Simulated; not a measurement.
**AlB (triplet): the correlation ladder at distance B1–Al2 = 3.196 Å, cc-pVDZ**

How much of the correlation energy of AlB (triplet) does each wave-function method recover here?

Computed with an electronic-structure code, Gaussian basis. Level: cc-pVDZ, core rule «outside noble gas», up to 6 orbitals frozen.

The runs, in order: UHF; CCSD(T) on ROHF; CCSD(T) on UHF; BCCD(T) on ROHF; CISD; CCSDT(Q) on ROHF; CCSDT(Q) on UHF; CASSCF and MRCISD+Q, 4 electrons in 4 orbitals; CASSCF and NEVPT2, 4 electrons in 4 orbitals; CASSCF and MRCISD+Q, 6 electrons in 8 orbitals; CASSCF and NEVPT2, 6 electrons in 8 orbitals; Full CI.

13 further runs of the same task are left out: 1 for a known fault of the program, 1 for a mislabelled method, 9 that didn't finish, 2 set aside as unsound or not needed.

### 1 The geometry

The geometry derives from a PBE0/def2-TZVP stationary point (not a proven minimum). One bond is set to the value named and the two fragments are kept rigid.

2 atoms, charge 0, spin multiplicity 3.

Atoms are counted from 1 here; the program's logs count them from 0.

No contacts short enough for the rule that draws bonds.

In the tables R marks a restricted open-shell determinant and U an unrestricted one; 'valence' is the active space of 6 electrons in 8 orbitals; 'pair' is the active space of 4 electrons in 4 orbitals; energies count from the table's Hartree-Fock row.

### 2 UHF

in.yaml reads:

```yaml
crystal:
  periodic: [false, false, false]
  atoms:
    - {symbol: B, position_ang: [0.000000, 0.000000, 0.000000]}
    - {symbol: Al, position_ang: [0.000000, 0.000000, 3.196000]}
basis:
  gaussian: {orbitals: cc-pVDZ}
magnetization: {spin_polarized: true, initial_magnetization: 2}
hamiltonian: {xc: hf}
output: {orbitals: {seedname: orbitals}}
```

Launch:

```
$ dft run in.yaml --threads 1 --pin off --events-out ev --progress --plain --max-ram 2393MiB
```

Log:

```text
Functional definition: HF
  name "HF"
  cite "Fock, Z. Phys. 61, 126 (1930) doi:10.1007/BF01340294"
  parent pbe
  exchange = exact_x
  correlation = 0
315 factors; integrals over basis functions are off by at most 7.1e-4 eV
mean field evaluation 1: about -7248.7237 eV, gradient 3.9e0 eV
mean field evaluation 2: about -7248.7415 eV, gradient 4.0e0 eV
mean field evaluation 4: about -7249.1330 eV, gradient 1.0e0 eV
mean field evaluation 8: about -7249.0764 eV, gradient 4.7e-1 eV
mean field evaluation 16: about -7249.4815 eV, gradient 1.3e-4 eV
mean field evaluation 32: about -7249.3874 eV, gradient 5.0e-1 eV
mean field evaluation 64: about -7249.2969 eV, gradient 1.2e0 eV
mean field evaluation 96: about -7249.1682 eV, gradient 1.7e0 eV
mean field evaluation 128: about -7248.3685 eV, gradient 5.7e0 eV
mean field evaluation 160: about -7249.2081 eV, gradient 1.5e-1 eV
mean field evaluation 192: about -7249.0771 eV, gradient 4.6e-1 eV
mean field evaluation 224: about -7249.0814 eV, gradient 4.3e-3 eV
mean field evaluation 256: about -7243.8084 eV, gradient 7.5e0 eV
mean field -7249.48149610 eV, -266.4135311066 hartree, gradient 1.2e-5 eV, S^2 2.066187; 8 other end points of the search recorded, 0 dependent functions left out
reference -7249.48149610 eV, -266.4135311066 hartree; 10, 8 occupied and 22, 24 virtual orbitals, 315 factors
Total energy: -7249.48149610 eV, -266.4135311066 hartree
```

It took 0.93 s on 1 thread of Arm Neoverse N1, shared host.

From the report: ⟨S²⟩ of the determinant 2.066 (pure triplet: 2.00).

### 3 CCSD(T) on ROHF

in.yaml reads:

```yaml
crystal:
  periodic: [false, false, false]
  atoms:
    - {symbol: B, position_ang: [0.000000, 0.000000, 0.000000]}
    - {symbol: Al, position_ang: [0.000000, 0.000000, 3.196000]}
basis:
  gaussian: {orbitals: cc-pVDZ}
magnetization: {spin_polarized: false, initial_magnetization: 2}
correlation: {method: ccsd_t, electrons: outside_noble_gas}
```

Same command.

Log, cut to the lines that bear on the results:

```text
Functional definition: HF
  name "HF"
  cite "Fock, Z. Phys. 61, 126 (1930) doi:10.1007/BF01340294"
  parent pbe
[...]
315 factors; integrals over basis functions are off by at most 7.1e-4 eV
[...]
mean field -7249.26168592 eV, -266.4054532314 hartree, gradient 5.6e-6 eV, S^2 2.000000; 24 other end points of the search recorded, 0 dependent functions left out
[...]
determinant -7249.26168592 eV, -266.4054532314 hartree, with singles and doubles -7252.57370098 eV, -266.5271675402 hartree
determinant -7249.19486554 eV, -266.4029976278 hartree, with singles and doubles -7252.48643635 eV, -266.5239606241 hartree
determinant -7249.03757926 eV, -266.3972174636 hartree, with singles and doubles -7252.20948638 eV, -266.5137829004 hartree
determinant -7248.97985397 eV, -266.3950960984 hartree, with singles and doubles -7252.53428220 eV, -266.5257189267 hartree
[...]
determinant -7249.19486554 eV, -266.4029976278 hartree, with singles and doubles -7252.50030460 eV, -266.5244702729 hartree
determinant -7249.03757926 eV, -266.3972174636 hartree, with singles and doubles -7252.21149409 eV, -266.5138566822 hartree
determinant -7248.97985397 eV, -266.3950960984 hartree, with singles and doubles -7252.53674327 eV, -266.5258093693 hartree
6 core orbitals not correlated: weight in the atoms' cores, before any rotation towards them, 1.000 or more for the frozen orbitals, at most 0.000 for the correlated occupied ones
reference -7248.97985397 eV, -266.3950960984 hartree; 4, 2 occupied and 22, 24 virtual orbitals, 315 factors
second order -2.44185110 eV of doubles, -0.05112037 eV of singles
cycle   1  -2.97722346 eV  change   -7.4e-1 eV  update   1.0e-1
[...]
cycle  17  -3.55688800 eV  change    1.2e-6 eV  update   1.7e-6
perturbative correction -0.19079529 eV, -0.0070115975 hartree
WARN: these amplitudes may be one of several solutions (largest doubles amplitude 0.21, level shift 1.85 eV)
Total energy: -7252.72753725 eV, -266.5328209187 hartree
```

Wall time 6 s (1 thread of Arm Neoverse N1, shared host).

From the report: correlation -3.7477 eV; T1 0.050; largest double amplitude 0.21. The report flags that the cluster equations may have other roots.

### 4 CCSD(T) on UHF

in.yaml, as its differences from that of step 3:

```diff
@@ -7,3 +7,3 @@
   gaussian: {orbitals: cc-pVDZ}
-magnetization: {spin_polarized: false, initial_magnetization: 2}
+magnetization: {spin_polarized: true, initial_magnetization: 2}
 correlation: {method: ccsd_t, electrons: outside_noble_gas}
```

The command is unchanged.

Log, cut to the lines that bear on the results:

```text
Functional definition: HF
  name "HF"
  cite "Fock, Z. Phys. 61, 126 (1930) doi:10.1007/BF01340294"
  parent pbe
[...]
315 factors; integrals over basis functions are off by at most 7.1e-4 eV
[...]
mean field -7249.48149610 eV, -266.4135311066 hartree, gradient 5.9e-6 eV, S^2 2.066187; 29 other end points of the search recorded, 0 dependent functions left out
determinant -7249.48149610 eV, -266.4135311066 hartree, with singles and doubles -7252.57007693 eV, -266.5270343587 hartree
determinant -7249.35861215 eV, -266.4090152048 hartree, with singles and doubles -7252.47980558 eV, -266.5237169476 hartree
determinant -7249.21395682 eV, -266.4036992194 hartree, with singles and doubles -7252.21370619 eV, -266.5139379755 hartree
determinant -7249.08144311 eV, -266.3988294305 hartree, with singles and doubles -7252.54580660 eV, -266.5261424404 hartree
[...]
determinant -7249.48149610 eV, -266.4135311066 hartree, with singles and doubles -7252.57715275 eV, -266.5272943902 hartree
determinant -7249.35861215 eV, -266.4090152048 hartree, with singles and doubles -7252.49210295 eV, -266.5241688676 hartree
determinant -7249.21395682 eV, -266.4036992194 hartree, with singles and doubles -7252.21520087 eV, -266.5139929041 hartree
determinant -7249.08144311 eV, -266.3988294305 hartree, with singles and doubles -7252.54400586 eV, -266.5260762645 hartree
6 core orbitals not correlated: weight in the atoms' cores, before any rotation towards them, 1.000 or more for the frozen orbitals, at most 0.000 for the correlated occupied ones
reference -7249.48149610 eV, -266.4135311066 hartree; 4, 2 occupied and 22, 24 virtual orbitals, 315 factors
second order -2.00630038 eV of doubles, -0.00000000 eV of singles
cycle   1  -3.09565746 eV  change   -8.0e-7 eV  update   1.5e-6
perturbative correction -0.11491053 eV, -0.0042228842 hartree
Total energy: -7252.69206409 eV, -266.5315173040 hartree
```

It took 6.5 s on 1 thread of Arm Neoverse N1, shared host.

From the report: ⟨S²⟩ of the determinant 2.066 (pure triplet: 2.00); correlation -3.2106 eV; T1 0.063; largest double amplitude 0.15.

### 5 BCCD(T) on ROHF

in.yaml reads:

```yaml
crystal:
  periodic: [false, false, false]
  atoms:
    - {symbol: B, position_ang: [0.000000, 0.000000, 0.000000]}
    - {symbol: Al, position_ang: [0.000000, 0.000000, 3.196000]}
basis:
  gaussian: {orbitals: cc-pVDZ}
magnetization: {spin_polarized: false, initial_magnetization: 2}
correlation: {method: bccd_t, electrons: outside_noble_gas}
```

Launched as before.

Log, cut to the lines that bear on the results:

```text
Functional definition: HF
  name "HF"
  cite "Fock, Z. Phys. 61, 126 (1930) doi:10.1007/BF01340294"
  parent pbe
[...]
315 factors; integrals over basis functions are off by at most 7.1e-4 eV
[...]
mean field -7249.26168592 eV, -266.4054532314 hartree, gradient 5.6e-6 eV, S^2 2.000000; 24 other end points of the search recorded, 0 dependent functions left out
[...]
determinant -7249.26168592 eV, -266.4054532314 hartree, with singles and doubles -7252.57370098 eV, -266.5271675402 hartree
determinant -7249.19486554 eV, -266.4029976278 hartree, with singles and doubles -7252.48643635 eV, -266.5239606241 hartree
determinant -7249.03757926 eV, -266.3972174636 hartree, with singles and doubles -7252.20948638 eV, -266.5137829004 hartree
determinant -7248.97985397 eV, -266.3950960984 hartree, with singles and doubles -7252.53428220 eV, -266.5257189267 hartree
[...]
determinant -7249.19486554 eV, -266.4029976278 hartree, with singles and doubles -7252.50030460 eV, -266.5244702729 hartree
determinant -7249.03757926 eV, -266.3972174636 hartree, with singles and doubles -7252.21149409 eV, -266.5138566822 hartree
determinant -7248.97985397 eV, -266.3950960984 hartree, with singles and doubles -7252.53674327 eV, -266.5258093693 hartree
6 core orbitals not correlated: weight in the atoms' cores, before any rotation towards them, 1.000 or more for the frozen orbitals, at most 0.000 for the correlated occupied ones
reference -7248.97985397 eV, -266.3950960984 hartree; 4, 2 occupied and 22, 24 virtual orbitals, 315 factors
second order -2.44185110 eV of doubles, -0.05112037 eV of singles
cycle   1  -3.56905476 eV  change   -1.2e-2 eV  update   1.6e-2
[...]
cycle  20  -3.58518148 eV  change    2.4e-6 eV  update   2.4e-6
perturbative correction -0.15088476 eV, -0.0055449128 hartree
WARN: these amplitudes may be one of several solutions (largest doubles amplitude 0.17, level shift 1.85 eV)
Total energy: -7252.71592022 eV, -266.5323940005 hartree
```

Wall time 6.5 s (1 thread of Arm Neoverse N1, shared host).

From the report: correlation -3.7361 eV; largest double amplitude 0.17. The report flags that the cluster equations may have other roots.

### 6 CISD

in.yaml, as its differences from that of step 5:

```diff
@@ -8,2 +8,2 @@
 magnetization: {spin_polarized: false, initial_magnetization: 2}
-correlation: {method: bccd_t, electrons: outside_noble_gas}
+correlation: {active_space: {ras: {orbitals: [2, 2, 22], electrons: 6, max_holes: 2, max_particles: 2}, fixed_orbitals: true}}
```

Launched as before.

Log, cut to the lines that bear on the results:

```text
Functional definition: HF
  name "HF"
  cite "Fock, Z. Phys. 61, 126 (1930) doi:10.1007/BF01340294"
  parent pbe
[...]
315 factors; integrals over basis functions are off by at most 7.1e-4 eV
[...]
mean field -7249.26168592 eV, -266.4054532314 hartree, gradient 5.6e-6 eV, S^2 2.000000; 20 other end points of the search recorded, 0 dependent functions left out
reference -7249.26168592 eV, -266.4054532314 hartree; 10, 8 occupied and 22, 24 virtual orbitals, 315 factors
state -7252.37797058 eV, -266.5199745805 hartree
Total energy: -7252.37797058 eV, -266.5199745805 hartree
```

Wall time 2 s (1 thread of Arm Neoverse N1, shared host).

From the report: 5,296 determinants.

### 7 CCSDT(Q) on ROHF

in.yaml, as its differences from that of step 6:

```diff
@@ -8,2 +8,2 @@
 magnetization: {spin_polarized: false, initial_magnetization: 2}
-correlation: {active_space: {ras: {orbitals: [2, 2, 22], electrons: 6, max_holes: 2, max_particles: 2}, fixed_orbitals: true}}
+correlation: {method: ccsdt_q, electrons: outside_noble_gas}
```

Same command.

Log, cut to the lines that bear on the results:

```text
Functional definition: HF
  name "HF"
  cite "Fock, Z. Phys. 61, 126 (1930) doi:10.1007/BF01340294"
  parent pbe
[...]
571 factors; integrals over basis functions are off by at most 2.0e-7 eV
[...]
mean field -7249.26169280 eV, -266.4054534843 hartree, gradient 5.6e-6 eV, S^2 2.000000; 24 other end points of the search recorded, 0 dependent functions left out
[...]
determinant -7249.26169280 eV, -266.4054534843 hartree, with singles and doubles -7252.57371553 eV, -266.5271680748 hartree
determinant -7249.19487186 eV, -266.4029978602 hartree, with singles and doubles -7252.48644864 eV, -266.5239610755 hartree
determinant -7249.03759788 eV, -266.3972181480 hartree, with singles and doubles -7252.20951453 eV, -266.5137839349 hartree
determinant -7248.97985936 eV, -266.3950962963 hartree, with singles and doubles -7252.53429573 eV, -266.5257194236 hartree
[...]
determinant -7249.19487186 eV, -266.4029978602 hartree, with singles and doubles -7252.50031684 eV, -266.5244707227 hartree
determinant -7249.03759788 eV, -266.3972181480 hartree, with singles and doubles -7252.21152319 eV, -266.5138577516 hartree
determinant -7248.97985936 eV, -266.3950962963 hartree, with singles and doubles -7252.53675700 eV, -266.5258098739 hartree
6 core orbitals not correlated: weight in the atoms' cores, before any rotation towards them, 1.000 or more for the frozen orbitals, at most 0.000 for the correlated occupied ones
reference -7248.97985936 eV, -266.3950962963 hartree; 4, 2 occupied and 22, 24 virtual orbitals, 571 factors
second order -2.44186503 eV of doubles, -0.05112053 eV of singles
cycle   1  -2.97723370 eV  change   -7.4e-1 eV  update   1.1e-1
[...]
cycle  27  -3.83339075 eV  change   -1.9e-8 eV  update   1.2e-7
perturbative correction -0.01496856 eV, -0.0005500843 hartree
WARN: these amplitudes may be one of several solutions (largest doubles amplitude 0.28, level shift 1.85 eV)
Total energy: -7252.82821866 eV, -266.5365208922 hartree
```

Run time: 22 s. Hardware: 1 thread of Arm Neoverse N1, shared host.

From the report: correlation -3.8484 eV; T1 0.058; largest double amplitude 0.28. The report flags that the cluster equations may have other roots.

### 8 CCSDT(Q) on UHF

in.yaml, as its differences from that of step 7:

```diff
@@ -7,3 +7,3 @@
   gaussian: {orbitals: cc-pVDZ}
-magnetization: {spin_polarized: false, initial_magnetization: 2}
+magnetization: {spin_polarized: true, initial_magnetization: 2}
 correlation: {method: ccsdt_q, electrons: outside_noble_gas}
```

The command is unchanged.

Log, cut to the lines that bear on the results:

```text
Functional definition: HF
  name "HF"
  cite "Fock, Z. Phys. 61, 126 (1930) doi:10.1007/BF01340294"
  parent pbe
[...]
571 factors; integrals over basis functions are off by at most 2.0e-7 eV
[...]
mean field -7249.48150317 eV, -266.4135313663 hartree, gradient 5.9e-6 eV, S^2 2.066187; 28 other end points of the search recorded, 0 dependent functions left out
determinant -7249.48150317 eV, -266.4135313663 hartree, with singles and doubles -7252.57009220 eV, -266.5270349197 hartree
determinant -7249.35861942 eV, -266.4090154718 hartree, with singles and doubles -7252.47981763 eV, -266.5237173905 hartree
determinant -7249.21397593 eV, -266.4036999218 hartree, with singles and doubles -7252.21373544 eV, -266.5139390504 hartree
determinant -7249.08144875 eV, -266.3988296379 hartree, with singles and doubles -7252.54581797 eV, -266.5261428583 hartree
[...]
determinant -7249.35861942 eV, -266.4090154718 hartree, with singles and doubles -7252.49211527 eV, -266.5241693205 hartree
determinant -7249.21397593 eV, -266.4036999218 hartree, with singles and doubles -7252.21523021 eV, -266.5139939821 hartree
determinant -7249.08144875 eV, -266.3988296379 hartree, with singles and doubles -7252.54401874 eV, -266.5260767376 hartree
6 core orbitals not correlated: weight in the atoms' cores, before any rotation towards them, 1.000 or more for the frozen orbitals, at most 0.000 for the correlated occupied ones
reference -7249.08144875 eV, -266.3988296379 hartree; 4, 2 occupied and 22, 24 virtual orbitals, 571 factors
second order -2.36461650 eV of doubles, -0.00000000 eV of singles
cycle   1  -2.84801915 eV  change   -7.4e-1 eV  update   1.1e-1
[...]
cycle  25  -3.73309956 eV  change    2.8e-7 eV  update   2.4e-7
perturbative correction -0.01455759 eV, -0.0005349817 hartree
WARN: these amplitudes may be one of several solutions (largest doubles amplitude 0.28, level shift 1.99 eV)
Total energy: -7252.82910591 eV, -266.5365534981 hartree
```

Wall time 22 s (1 thread of Arm Neoverse N1, shared host).

From the report: ⟨S²⟩ of the determinant 2.024 (pure triplet: 2.00); correlation -3.7477 eV; T1 0.055; largest double amplitude 0.28. The report flags that the cluster equations may have other roots.

### 9 CASSCF and MRCISD+Q, 4 electrons in 4 orbitals

in.yaml reads:

```yaml
crystal:
  periodic: [false, false, false]
  atoms:
    - {symbol: B, position_ang: [0.000000, 0.000000, 0.000000]}
    - {symbol: Al, position_ang: [0.000000, 0.000000, 3.196000]}
basis:
  gaussian: {orbitals: cc-pVDZ}
magnetization: {spin_polarized: false, initial_magnetization: 2}
correlation: {method: fic_mrcisd_q, electrons: outside_noble_gas, active_space: {window: {electrons: 4, orbitals: 4}}}
```

Launched as before.

Log, cut to the lines that bear on the results:

```text
Functional definition: HF
  name "HF"
  cite "Fock, Z. Phys. 61, 126 (1930) doi:10.1007/BF01340294"
  parent pbe
[...]
315 factors; integrals over basis functions are off by at most 7.1e-4 eV
[...]
mean field -7249.26168592 eV, -266.4054532314 hartree, gradient 5.6e-6 eV, S^2 2.000000; 20 other end points of the search recorded, 0 dependent functions left out
reference -7249.26168592 eV, -266.4054532314 hartree; 10, 8 occupied and 22, 24 virtual orbitals, 315 factors
state -7249.76619583 eV, -266.4239936287 hartree
contracted CI cycle   1: correlation 0.00000000 eV, 0.0000000000 hartree, residual 8.59e0 eV
contracted CI cycle   2: correlation -2.42987487 eV, -0.0892962543 hartree, residual 2.18e0 eV
contracted CI cycle   3: correlation -2.59552581 eV, -0.0953838143 hartree, residual 8.67e-1 eV
contracted CI cycle   4: correlation -2.62219050 eV, -0.0963637235 hartree, residual 4.13e-1 eV
[...]
contracted CI cycle   8: correlation -2.72813787 eV, -0.1002572176 hartree, residual 3.49e-2 eV
contracted CI cycle   9: correlation -2.72817761 eV, -0.1002586780 hartree, residual 1.32e-2 eV
contracted CI cycle  10: correlation -2.72818440 eV, -0.1002589274 hartree, residual 4.89e-3 eV
contracted CI cycle  11: correlation -2.72818528 eV, -0.1002589599 hartree, residual 1.95e-3 eV
contracted CI cycle  12: correlation -2.72818544 eV, -0.1002589658 hartree, residual 8.98e-4 eV
state -7249.56651272 eV, -266.4166554096 hartree; corrected -7252.70521185 eV, -266.5320004754 hartree
state -7249.64602679 eV, -266.4195774981 hartree; corrected -7252.77565062 eV, -266.5345890524 hartree
the orbitals are reached from a further start. From the first start the search ends at -7249.76607178 eV, -266.4239890701 hartree
WARN: the results are in doubt because another end's mean lies 0.120 eV lower, and its corrected mean 0.047 eV higher
Total energy: -7252.77565062 eV, -266.5345890524 hartree
In doubt: another end's mean lies 0.120 eV lower, and its corrected mean 0.047 eV higher
```

It took 4 s on 1 thread of Arm Neoverse N1, shared host.

From the report: 8 determinants; active occupations 1.94, 1.00, 1.00, 0.06. The program marks this result as in doubt; its last lines say why.

### 10 CASSCF and NEVPT2, 4 electrons in 4 orbitals

in.yaml, as its differences from that of step 9:

```diff
@@ -8,2 +8,2 @@
 magnetization: {spin_polarized: false, initial_magnetization: 2}
-correlation: {method: fic_mrcisd_q, electrons: outside_noble_gas, active_space: {window: {electrons: 4, orbitals: 4}}}
+correlation: {method: sc_nevpt2, electrons: outside_noble_gas, active_space: {window: {electrons: 4, orbitals: 4}}}
```

Same command.

Log, cut to the lines that bear on the results:

```text
Functional definition: HF
  name "HF"
  cite "Fock, Z. Phys. 61, 126 (1930) doi:10.1007/BF01340294"
  parent pbe
[...]
315 factors; integrals over basis functions are off by at most 7.1e-4 eV
[...]
mean field -7249.26168592 eV, -266.4054532314 hartree, gradient 5.6e-6 eV, S^2 2.000000; 20 other end points of the search recorded, 0 dependent functions left out
reference -7249.26168592 eV, -266.4054532314 hartree; 10, 8 occupied and 22, 24 virtual orbitals, 315 factors
state -7249.76619583 eV, -266.4239936287 hartree
state -7249.76619583 eV, -266.4239936287 hartree; corrected -7251.60091445 eV, -266.4914182944 hartree
state -7249.64602679 eV, -266.4195774981 hartree
state -7249.64602679 eV, -266.4195774981 hartree; corrected -7251.54030285 eV, -266.4891908592 hartree
state -7249.76619583 eV, -266.4239936287 hartree; corrected -7251.60091445 eV, -266.4914182944 hartree
state -7249.56651272 eV, -266.4166554096 hartree
state -7249.56651272 eV, -266.4166554096 hartree; corrected -7251.41319595 eV, -266.4845197668 hartree
state -7249.76619583 eV, -266.4239936287 hartree; corrected -7251.60091445 eV, -266.4914182944 hartree
Total energy: -7251.60091445 eV, -266.4914182944 hartree
```

It took 3.2 s on 1 thread of Arm Neoverse N1, shared host.

From the report: 18 determinants; active occupations 1.94, 1.00, 1.00, 0.06.

(Part 1 of 2 ends here.)
